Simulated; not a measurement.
# C2H (doublet): one geometry, many settings at distance C1–C2 = 1.093 Å

What do other methods and options give for C2H (doublet) at this geometry, and how long do they take?

The runs use an electronic-structure code, Gaussian basis; the settings change from run to run.

31 further runs of the same task are left out: 5 for a known fault of the program, 22 that didn't finish, 4 set aside as unsound or not needed. Runs told in other sessions of the task aren't counted.

### 1 What is computed

The geometry derives from a PBE0/def2-TZVP stationary point (not a proven minimum). One bond is set to the value named and the two fragments are kept rigid.

3 atoms, charge 0, spin multiplicity 2.

Atoms are counted from 1 here; the program's logs count them from 0.

Bond lengths: C1–C2 1.093 Å, C1–H3 1.066 Å. Angles: C2–C1–H3 180.0°.

### 2 HF (ROHF)/6-31G

in.yaml

```yaml
crystal:
  periodic: [false, false, false]
  atoms:
    - {symbol: C, position_ang: [0.000000, 0.000000, 0.008994]}
    - {symbol: C, position_ang: [0.000000, 0.000000, -1.084006]}
    - {symbol: H, position_ang: [0.000000, 0.000000, 1.075011]}
basis:
  gaussian: {orbitals: 6-31G, point_charges: [{charge: -0.50, position_ang: [4.925, -0.504, -0.874]}]}
magnetization: {spin_polarized: false, initial_magnetization: 1}
hamiltonian: {xc: hf}
accuracy: high
output: {forces: true, orbitals: {seedname: orbitals}}
```

Run with:

```bash
> dft run in.yaml --threads 1 --pin off --events-out ev --progress --plain --max-ram 2393MiB
```

Standard output:

```text
Functional definition: HF
  name "HF"
  cite "Fock, Z. Phys. 61, 126 (1930) doi:10.1007/BF01340294"
  parent pbe
  exchange = exact_x
  correlation = 0
455 factors; integrals over basis functions are off by at most 2.1e-9 eV
mean field evaluation 1: about -2068.8303 eV, gradient 1.5e1 eV
mean field evaluation 2: about -2068.8450 eV, gradient 1.5e1 eV
mean field evaluation 4: about -2070.1836 eV, gradient 2.3e0 eV
mean field evaluation 8: about -2070.2052 eV, gradient 4.8e-3 eV
mean field evaluation 16: about -2068.7451 eV, gradient 1.8e-1 eV
mean field -2070.20522670 eV, -76.0786388458 hartree, gradient 2.2e-8 eV, S^2 0.750000; 0 other end points of the search recorded, 0 dependent functions left out
the calculation of the forces begins
reference -2070.20522670 eV, -76.0786388458 hartree; 7, 6 occupied and 13, 14 virtual orbitals, 455 factors
Total energy: -2070.20522670 eV, -76.0786388458 hartree
Atom 0 at     0.000000     0.000000     0.008994 Å, force    -0.072890     0.007459    17.207051 eV/Å
Atom 1 at     0.000000     0.000000    -1.084006 Å, force     0.020200    -0.002067   -16.491972 eV/Å
Atom 2 at     0.000000     0.000000     1.075011 Å, force     0.042738    -0.004374    -0.718063 eV/Å
Dipole moment:     0.022789    -0.002332     0.138160 e Å
```

Run time: 0.24 s. Hardware: 1 thread of Arm Neoverse V1, shared host.

### 3 MRCISD+Q(1,6)/6-31G

in.yaml

```yaml
crystal:
  periodic: [false, false, false]
  atoms:
    - {symbol: C, position_ang: [0.000000, 0.000000, 0.008994]}
    - {symbol: C, position_ang: [0.000000, 0.000000, -1.084006]}
    - {symbol: H, position_ang: [0.000000, 0.000000, 1.075011]}
basis:
  gaussian: {orbitals: 6-31G}
magnetization: {spin_polarized: false, initial_magnetization: 1}
correlation: {method: fic_mrcisd_q, electrons: valence, active_space: {window: {electrons: 1, orbitals: 6}}}
```

Launched as before.

Standard output:

```text
Functional definition: HF
  name "HF"
  cite "Fock, Z. Phys. 61, 126 (1930) doi:10.1007/BF01340294"
  parent pbe
  exchange = exact_x
  correlation = 0
286 factors; integrals over basis functions are off by at most 2.4e-4 eV
mean field evaluation 1: about -2068.8502 eV, gradient 1.5e1 eV
mean field evaluation 2: about -2068.8648 eV, gradient 1.5e1 eV
mean field evaluation 4: about -2070.2034 eV, gradient 2.3e0 eV
mean field evaluation 8: about -2070.2245 eV, gradient 4.7e-3 eV
mean field evaluation 16: about -2068.7308 eV, gradient 2.1e-4 eV
mean field -2070.22447417 eV, -76.0793461771 hartree, gradient 3.5e-6 eV, S^2 0.750000; 4 other end points of the search recorded, 0 dependent functions left out
reference -2070.22447417 eV, -76.0793461771 hartree; 7, 6 occupied and 13, 14 virtual orbitals, 286 factors
state -2070.22447417 eV, -76.0793461771 hartree
contracted CI cycle   1: correlation 0.00000000 eV, 0.0000000000 hartree, residual 1.68e1 eV
contracted CI cycle   2: correlation -4.06085112 eV, -0.1492335263 hartree, residual 3.18e0 eV
contracted CI cycle   3: correlation -4.29212022 eV, -0.1577325087 hartree, residual 1.04e0 eV
contracted CI cycle   4: correlation -4.31819386 eV, -0.1586906973 hartree, residual 3.69e-1 eV
contracted CI cycle   5: correlation -4.32152514 eV, -0.1588131196 hartree, residual 1.31e-1 eV
contracted CI cycle   6: correlation -4.32184215 eV, -0.1588247694 hartree, residual 4.11e-2 eV
contracted CI cycle   7: correlation -4.32187421 eV, -0.1588259476 hartree, residual 1.08e-2 eV
contracted CI cycle   8: correlation -4.32187662 eV, -0.1588260364 hartree, residual 3.52e-3 eV
contracted CI cycle   9: correlation -4.32187689 eV, -0.1588260461 hartree, residual 1.07e-3 eV
state -2070.22447417 eV, -76.0793461771 hartree; corrected -2074.94181790 eV, -76.2527053616 hartree
state -2068.73075526 eV, -76.0244530198 hartree
contracted CI cycle   1: correlation 0.00000000 eV, 0.0000000000 hartree, residual 1.56e1 eV
contracted CI cycle   2: correlation -3.47821942 eV, -0.1278222062 hartree, residual 2.93e0 eV
contracted CI cycle   3: correlation -3.67670192 eV, -0.1351163032 hartree, residual 8.95e-1 eV
contracted CI cycle   4: correlation -3.69493653 eV, -0.1357864130 hartree, residual 2.61e-1 eV
contracted CI cycle   5: correlation -3.69671354 eV, -0.1358517170 hartree, residual 9.66e-2 eV
contracted CI cycle   6: correlation -3.69695982 eV, -0.1358607675 hartree, residual 4.01e-2 eV
contracted CI cycle   7: correlation -3.69700014 eV, -0.1358622492 hartree, residual 1.43e-2 eV
contracted CI cycle   8: correlation -3.69700464 eV, -0.1358624147 hartree, residual 4.36e-3 eV
contracted CI cycle   9: correlation -3.69700502 eV, -0.1358624286 hartree, residual 1.32e-3 eV
state -2068.73075526 eV, -76.0244530198 hartree; corrected -2072.69296810 eV, -76.1700616560 hartree
state -2070.22447417 eV, -76.0793461771 hartree; corrected -2074.94181790 eV, -76.2527053616 hartree
WARN: 5 active orbitals are nearly empty or full. The corrections depend on them more than the energy does, and are more stable in an active space without them
Total energy: -2074.94181790 eV, -76.2527053616 hartree
```

Run time: 1.7 s. Hardware: 1 thread of Arm Neoverse V1, shared host.

From the report: 4 determinants; active occupations 1.00, 0.00, 0.00, 0.00, 0.00, 0.00. The report marks this result as in doubt.

### 4 NEVPT2(1,7)/6-31G*

in.yaml

```yaml
crystal:
  periodic: [false, false, false]
  atoms:
    - {symbol: C, position_ang: [0.000000, 0.000000, 0.008994]}
    - {symbol: C, position_ang: [0.000000, 0.000000, -1.084006]}
    - {symbol: H, position_ang: [0.000000, 0.000000, 1.075011]}
basis:
  gaussian: {orbitals: "6-31G*"}
magnetization: {spin_polarized: false, initial_magnetization: 1}
correlation: {method: sc_nevpt2, electrons: outside_noble_gas, active_space: {window: {electrons: 1, orbitals: 7}}}
```

Same command.

Standard output:

```text
Functional definition: HF
  name "HF"
  cite "Fock, Z. Phys. 61, 126 (1930) doi:10.1007/BF01340294"
  parent pbe
  exchange = exact_x
  correlation = 0
318 factors; integrals over basis functions are off by at most 6.6e-4 eV
mean field evaluation 1: about -2069.5017 eV, gradient 1.9e1 eV
mean field evaluation 2: about -2069.5173 eV, gradient 1.9e1 eV
mean field evaluation 4: about -2071.0542 eV, gradient 2.3e0 eV
mean field evaluation 8: about -2071.0789 eV, gradient 9.1e-5 eV
mean field evaluation 16: about -2069.8636 eV, gradient 9.4e-6 eV
mean field -2071.07886413 eV, -76.1107444291 hartree, gradient 1.5e-6 eV, S^2 0.750000; 4 other end points of the search recorded, 0 dependent functions left out
reference -2071.07886413 eV, -76.1107444291 hartree; 7, 6 occupied and 25, 26 virtual orbitals, 318 factors
state -2071.07886413 eV, -76.1107444291 hartree
state -2071.07886413 eV, -76.1107444291 hartree; corrected -2076.63022275 eV, -76.3147530956 hartree
state -2069.86364007 eV, -76.0660857687 hartree
state -2069.86364007 eV, -76.0660857687 hartree; corrected -2075.03463159 eV, -76.2561162020 hartree
state -2071.07886413 eV, -76.1107444291 hartree; corrected -2076.63022275 eV, -76.3147530956 hartree
WARN: 6 active orbitals are nearly empty or full. The corrections depend on them more than the energy does, and are more stable in an active space without them
Total energy: -2076.63022275 eV, -76.3147530956 hartree
```

Wall time 0.72 s (1 thread of Arm Neoverse V1, shared host).

From the report: 4 determinants; active occupations 1.00, 0.00, 0.00, 0.00, 0.00, 0.00, 0.00. The report marks this result as in doubt.

### 5 MRCISD+Q(relaxed)(3,2)/6-31G

in.yaml

```yaml
crystal:
  periodic: [false, false, false]
  atoms:
    - {symbol: C, position_ang: [0.000000, 0.000000, 0.008994]}
    - {symbol: C, position_ang: [0.000000, 0.000000, -1.084006]}
    - {symbol: H, position_ang: [0.000000, 0.000000, 1.075011]}
basis:
  gaussian: {orbitals: 6-31G}
magnetization: {spin_polarized: false, initial_magnetization: 1}
correlation: {method: fic_mrcisd_q_relaxed, electrons: all, active_space: {window: {electrons: 3, orbitals: 2}}}
```

The command is unchanged.

Standard output:

```text
Functional definition: HF
  name "HF"
  cite "Fock, Z. Phys. 61, 126 (1930) doi:10.1007/BF01340294"
  parent pbe
  exchange = exact_x
  correlation = 0
286 factors; integrals over basis functions are off by at most 2.4e-4 eV
mean field evaluation 1: about -2068.8502 eV, gradient 1.5e1 eV
mean field evaluation 2: about -2068.8648 eV, gradient 1.5e1 eV
mean field evaluation 4: about -2070.2034 eV, gradient 2.3e0 eV
mean field evaluation 8: about -2070.2245 eV, gradient 4.7e-3 eV
mean field evaluation 16: about -2068.7308 eV, gradient 2.1e-4 eV
mean field -2070.22447417 eV, -76.0793461771 hartree, gradient 3.5e-6 eV, S^2 0.750000; 4 other end points of the search recorded, 0 dependent functions left out
reference -2070.22447417 eV, -76.0793461771 hartree; 7, 6 occupied and 13, 14 virtual orbitals, 286 factors
state -2070.22447417 eV, -76.0793461771 hartree
contracted CI cycle   1: correlation 0.00000000 eV, 0.0000000000 hartree, residual 1.78e1 eV
contracted CI cycle   2: correlation -4.14274698 eV, -0.1522431436 hartree, residual 3.06e0 eV
contracted CI cycle   3: correlation -4.35154223 eV, -0.1599162274 hartree, residual 1.09e0 eV
contracted CI cycle   4: correlation -4.37620218 eV, -0.1608224637 hartree, residual 4.33e-1 eV
contracted CI cycle   5: correlation -4.37978085 eV, -0.1609539774 hartree, residual 1.74e-1 eV
contracted CI cycle   6: correlation -4.38034363 eV, -0.1609746595 hartree, residual 4.35e-2 eV
contracted CI cycle   7: correlation -4.38037776 eV, -0.1609759134 hartree, residual 1.24e-2 eV
contracted CI cycle   8: correlation -4.38038018 eV, -0.1609760023 hartree, residual 3.49e-3 eV
contracted CI cycle   9: correlation -4.38038040 eV, -0.1609760105 hartree, residual 1.04e-3 eV
state -2070.22447417 eV, -76.0793461771 hartree; corrected -2075.00430392 eV, -76.2550016806 hartree
state -2068.73075526 eV, -76.0244530198 hartree
contracted CI cycle   1: correlation 0.00000000 eV, 0.0000000000 hartree, residual 1.66e1 eV
contracted CI cycle   2: correlation -3.59466245 eV, -0.1321014083 hartree, residual 2.77e0 eV
contracted CI cycle   3: correlation -3.74352077 eV, -0.1375718510 hartree, residual 7.74e-1 eV
contracted CI cycle   4: correlation -3.75500642 eV, -0.1379939406 hartree, residual 2.45e-1 eV
contracted CI cycle   5: correlation -3.75642645 eV, -0.1380461258 hartree, residual 8.77e-2 eV
contracted CI cycle   6: correlation -3.75657798 eV, -0.1380516943 hartree, residual 2.79e-2 eV
contracted CI cycle   7: correlation -3.75659178 eV, -0.1380522015 hartree, residual 7.76e-3 eV
contracted CI cycle   8: correlation -3.75659283 eV, -0.1380522403 hartree, residual 2.22e-3 eV
contracted CI cycle   9: correlation -3.75659291 eV, -0.1380522430 hartree, residual 6.40e-4 eV
state -2068.73075526 eV, -76.0244530198 hartree; corrected -2072.75581181 eV, -76.1723711198 hartree
state -2070.22447417 eV, -76.0793461771 hartree; corrected -2075.00430392 eV, -76.2550016806 hartree
WARN: 1 active orbitals are nearly empty or full. The corrections depend on them more than the energy does, and are more stable in an active space without them
Total energy: -2075.00430392 eV, -76.2550016806 hartree
```

Run time: 0.51 s. Hardware: 1 thread of Arm Neoverse V1, shared host.

From the report: 1 determinant; active occupations 2.00, 1.00. The report marks this result as in doubt.

### 6 CCSDT(Q)/B on UHF/6-31G

in.yaml

```yaml
crystal:
  periodic: [false, false, false]
  atoms:
    - {symbol: C, position_ang: [0.000000, 0.000000, 0.008994]}
    - {symbol: C, position_ang: [0.000000, 0.000000, -1.084006]}
    - {symbol: H, position_ang: [0.000000, 0.000000, 1.075011]}
basis:
  gaussian: {orbitals: 6-31G}
magnetization: {spin_polarized: true, initial_magnetization: 1}
correlation: {method: ccsdt_q_b, electrons: outside_noble_gas}
scf: {omitted_lower_state_checks: [cluster_reference]}
```

The command is unchanged.

Standard output:

```text
Functional definition: HF
  name "HF"
  cite "Fock, Z. Phys. 61, 126 (1930) doi:10.1007/BF01340294"
  parent pbe
  exchange = exact_x
  correlation = 0
these checks for a lower state are left out or cut short: cluster_reference
443 factors; integrals over basis functions are off by at most 3.9e-8 eV
mean field evaluation 1: about -2068.8939 eV, gradient 1.2e1 eV
mean field evaluation 2: about -2068.9088 eV, gradient 1.2e1 eV
mean field evaluation 4: about -2070.2555 eV, gradient 2.8e0 eV
mean field evaluation 8: about -2070.4891 eV, gradient 2.4e-1 eV
mean field evaluation 16: about -2066.1660 eV, gradient 1.7e1 eV
mean field evaluation 32: about -2068.7630 eV, gradient 1.6e-3 eV
mean field -2070.49123275 eV, -76.0891493741 hartree, gradient 1.5e-6 eV, S^2 0.917747; 3 other end points of the search recorded, 0 dependent functions left out
2 core orbitals not correlated: weight in the atoms' cores, before any rotation towards them, 1.000 or more for the frozen orbitals, at most 0.000 for the correlated occupied ones
reference -2070.49123275 eV, -76.0891493741 hartree; 5, 4 occupied and 13, 14 virtual orbitals, 443 factors
second order -3.69593284 eV of doubles, -0.00000000 eV of singles
cycle   1  -3.93615573 eV  change   -2.4e-1 eV  update   7.5e-2
cycle   2  -4.29187532 eV  change   -3.6e-1 eV  update   4.1e-2
cycle   3  -4.46503063 eV  change   -1.7e-1 eV  update   2.6e-2
cycle   4  -4.46877128 eV  change   -3.7e-3 eV  update   1.2e-2
cycle   5  -4.47603698 eV  change   -7.3e-3 eV  update   5.1e-3
cycle   6  -4.48384971 eV  change   -7.8e-3 eV  update   3.3e-3
cycle   7  -4.48557298 eV  change   -1.7e-3 eV  update   1.3e-3
cycle   8  -4.48703814 eV  change   -1.5e-3 eV  update   5.1e-4
cycle   9  -4.48757914 eV  change   -5.4e-4 eV  update   1.6e-4
cycle  10  -4.48754601 eV  change    3.3e-5 eV  update   5.4e-5
cycle  11  -4.48761136 eV  change   -6.5e-5 eV  update   2.4e-5
cycle  12  -4.48761126 eV  change    9.4e-8 eV  update   1.2e-5
cycle  13  -4.48761500 eV  change   -3.7e-6 eV  update   5.9e-6
cycle  14  -4.48761522 eV  change   -2.2e-7 eV  update   2.5e-6
cycle  15  -4.48761575 eV  change   -5.3e-7 eV  update   9.7e-7
cycle  16  -4.48761650 eV  change   -7.5e-7 eV  update   3.6e-7
cycle  17  -4.48761743 eV  change   -9.2e-7 eV  update   1.5e-7
cycle  18  -4.48761777 eV  change   -3.5e-7 eV  update   7.1e-8
perturbative correction -0.01699624 eV, -0.0006246004 hartree
Total energy: -2074.99584676 eV, -76.2546908859 hartree
Checks for a lower state left out: cluster_reference
```

Wall time 3.6 s (1 thread of Arm Neoverse V1, shared host).

From the report: ⟨S²⟩ of the determinant 0.918 (pure doublet: 0.75); correlation -4.5046 eV; T1 0.038; largest double amplitude 0.10.

### 7 CISD/def2-SVP

in.yaml

```yaml
crystal:
  periodic: [false, false, false]
  atoms:
    - {symbol: C, position_ang: [0.000000, 0.000000, 0.008994]}
    - {symbol: C, position_ang: [0.000000, 0.000000, -1.084006]}
    - {symbol: H, position_ang: [0.000000, 0.000000, 1.075011]}
basis:
  gaussian: {orbitals: def2-SVP}
magnetization: {spin_polarized: false, initial_magnetization: 1}
correlation: {active_space: {ras: {orbitals: [4, 1, 26], electrons: 9, max_holes: 2, max_particles: 2}, fixed_orbitals: true}}
output: {forces: true}
```

Same command.

Standard output:

```text
Functional definition: HF
  name "HF"
  cite "Fock, Z. Phys. 61, 126 (1930) doi:10.1007/BF01340294"
  parent pbe
  exchange = exact_x
  correlation = 0
343 factors; integrals over basis functions are off by at most 1.1e-3 eV
mean field evaluation 1: about -2067.8343 eV, gradient 1.9e1 eV
mean field evaluation 2: about -2067.8470 eV, gradient 1.9e1 eV
mean field evaluation 4: about -2069.4434 eV, gradient 2.5e0 eV
mean field evaluation 8: about -2069.4726 eV, gradient 9.4e-5 eV
mean field evaluation 16: about -2068.1743 eV, gradient 6.0e-6 eV
mean field -2069.47263185 eV, -76.0517164814 hartree, gradient 9.2e-7 eV, S^2 0.750000; 4 other end points of the search recorded, 0 dependent functions left out
reference -2069.47263185 eV, -76.0517164814 hartree; 7, 6 occupied and 26, 27 virtual orbitals, 343 factors
state -2075.43170046 eV, -76.2707082139 hartree
the calculation of the forces begins
Total energy: -2075.43170046 eV, -76.2707082139 hartree
Atom 0 at     0.000000     0.000000     0.008994 Å, force    -0.000000    -0.000000    18.128333 eV/Å
Atom 1 at     0.000000     0.000000    -1.084006 Å, force     0.000000     0.000000   -18.335238 eV/Å
Atom 2 at     0.000000     0.000000     1.075011 Å, force    -0.000000     0.000000     0.206905 eV/Å
Dipole moment:    -0.000000     0.000000     0.139194 e Å
```

It took 1.3 s on 1 thread of Arm Neoverse V1, shared host.

From the report: 7,699 determinants.

### 8 CCSDT on UHF/STO-3G

in.yaml

```yaml
crystal:
  periodic: [false, false, false]
  atoms:
    - {symbol: C, position_ang: [0.000000, 0.000000, 0.008994]}
    - {symbol: C, position_ang: [0.000000, 0.000000, -1.084006]}
    - {symbol: H, position_ang: [0.000000, 0.000000, 1.075011]}
basis:
  gaussian: {orbitals: STO-3G}
magnetization: {spin_polarized: true, initial_magnetization: 1}
correlation: {method: ccsdt, electrons: all}
scf: {lower_state_search: full}
```

Same command.

Standard output:

```text
Functional definition: HF
  name "HF"
  cite "Fock, Z. Phys. 61, 126 (1930) doi:10.1007/BF01340294"
  parent pbe
  exchange = exact_x
  correlation = 0
168 factors; integrals over basis functions are off by at most 3.1e-8 eV
mean field evaluation 1: about -2044.0666 eV, gradient 8.6e0 eV
mean field evaluation 2: about -2044.0618 eV, gradient 8.6e0 eV
mean field evaluation 4: about -2045.0924 eV, gradient 1.6e0 eV
mean field evaluation 8: about -2045.2665 eV, gradient 1.1e-1 eV
mean field evaluation 16: about -2044.8895 eV, gradient 3.6e0 eV
mean field evaluation 32: about -2045.2642 eV, gradient 9.5e-7 eV
mean field evaluation 64: about -2045.2707 eV, gradient 3.3e-1 eV
mean field evaluation 96: about -2042.5427 eV, gradient 2.6e0 eV
mean field evaluation 128: about -2042.7454 eV, gradient 4.0e-4 eV
mean field -2045.26418994 eV, -75.1620726505 hartree, gradient 2.6e-6 eV, S^2 0.909693; 7 other end points of the search recorded, 0 dependent functions left out
determinant -2045.26418994 eV, -75.1620726505 hartree, with singles and doubles -2048.71175728 eV, -75.2887684132 hartree
determinant -2042.74537627 eV, -75.0695079554 hartree, with singles and doubles -2045.44095570 eV, -75.1685686721 hartree
reference -2045.26418994 eV, -75.1620726505 hartree; 7, 6 occupied and 4, 5 virtual orbitals, 168 factors
second order -2.68356901 eV of doubles, -0.00000000 eV of singles
cycle   1  -2.99286948 eV  change   -3.1e-1 eV  update   6.5e-2
cycle   2  -3.37374556 eV  change   -3.8e-1 eV  update   4.0e-2
cycle   3  -3.43278037 eV  change   -5.9e-2 eV  update   1.7e-2
cycle   4  -3.45546883 eV  change   -2.3e-2 eV  update   8.9e-3
cycle   5  -3.46037896 eV  change   -4.9e-3 eV  update   4.1e-3
cycle   6  -3.46371763 eV  change   -3.3e-3 eV  update   2.1e-3
cycle   7  -3.46645804 eV  change   -2.7e-3 eV  update   7.1e-4
cycle   8  -3.46718439 eV  change   -7.3e-4 eV  update   2.0e-4
cycle   9  -3.46731947 eV  change   -1.4e-4 eV  update   6.9e-5
cycle  10  -3.46733739 eV  change   -1.8e-5 eV  update   2.5e-5
cycle  11  -3.46735095 eV  change   -1.4e-5 eV  update   1.4e-5
cycle  12  -3.46736192 eV  change   -1.1e-5 eV  update   6.7e-6
cycle  13  -3.46736598 eV  change   -4.1e-6 eV  update   2.6e-6
cycle  14  -3.46736576 eV  change    2.2e-7 eV  update   7.7e-7
Total energy: -2048.73155570 eV, -75.2894959919 hartree
```

Wall time 1 s (1 thread of Arm Neoverse V1, shared host).

From the report: ⟨S²⟩ of the determinant 0.910 (pure doublet: 0.75); correlation -3.4674 eV; T1 0.029; largest double amplitude 0.13.

(Part 1 of 2 ends here.)
